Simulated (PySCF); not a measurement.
# carbon monoxide (CO): NMR shifts and spin-spin couplings

Aim: predict the NMR shifts and spin-spin couplings of carbon monoxide (CO) (`[C-]#[O+]`).

Programs: PySCF 2.14.0, with density-fitted response routines of our own. Each step states its level of theory. These are calculated values for one molecule in the gas phase, unless marked as measured. Atoms count from 0, in the outputs and in this text.

### 1 The starting structure

2 atoms, charge 0, multiplicity 1; geometry from: GFN2-xTB.

Bonds of the start (Å): C0–O1 1.13.

### 2 NMR shieldings: PBE0/pcSseg-1

The job: settings as JSON, then the geometry in Å.

```
{"job": {"kind": "nmr", "xc": "PBE0", "basis": "pcSseg-1"}, "charge": 0, "multiplicity": 1}
C      0.565010    -0.003012    -0.002697
O     -0.562253     0.004281    -0.011452
```

Level: GIAO PBE0/pcSseg-1 NMR shielding, non-relativistic, gas phase.

**Question.** This job is followed by: B3LYP/pcJ-1 indirect spin-spin coupling, non-relativistic, gas phase. Predict these results of the whole session: ¹³C shifts against TMS (PBE0/pcSseg-1); ¹⁷O shifts against H2O (PBE0/pcSseg-1); largest coupling of the table (B3LYP/pcJ-1).

**Answer**, as computed:

| quantity | value |
| --- | --- |
| ¹³C shifts against TMS (PBE0/pcSseg-1) | 204.1 ppm |
| ¹⁷O shifts against H2O (PBE0/pcSseg-1) | 424.2 ppm |
| measured, and computed on the same scale | C0 σ 0.9, -17.2; O1 σ -62.7, -88.2 ppm |
| largest coupling of the table (B3LYP/pcJ-1) | ¹J(C,O) C0–O1, 20.9 Hz |

**Reading.** At PBE0/pcSseg-1: The widest tensor belongs to O1: span 748 ppm, with a paramagnetic part of -489 ppm. The one measured ¹³C shielding is missed by -18.1 ppm (computed less measured, unscaled). The one measured ¹⁷O shielding is missed by -25.5 ppm (computed less measured, unscaled). Vibration and temperature are missing from the calculation, so part of the miss against the measured shifts is not the functional's. In the run at B3LYP/pcJ-1, the largest coupling of the table is C0–O1, 20.9 Hz, of which the Fermi-contact term gives 12.1 Hz. The one measured coupling, C0–O1, differs from the computed size by 4.5 Hz; vibrational averaging and surroundings are not included.

**Sources of the measured values.**

G. L. Stoychev, PhD thesis, Univ. Bonn 2021 (Stoychev, Auer, Izsak, Neese, JCTC 2018, 14, 619) reports, for the gas: ¹³C shielding of C0 0.9 ppm; ¹⁷O shielding of O1 -62.7 ppm.

Wall times with 2 atoms in the input: B3LYP/pcJ-1 indirect spin-spin coupling, 0.8 s; PBE0/pcSseg-1 NMR shielding, 1.9 s. They ran on one thread (processor not recorded). Each time covers all that its run computed.
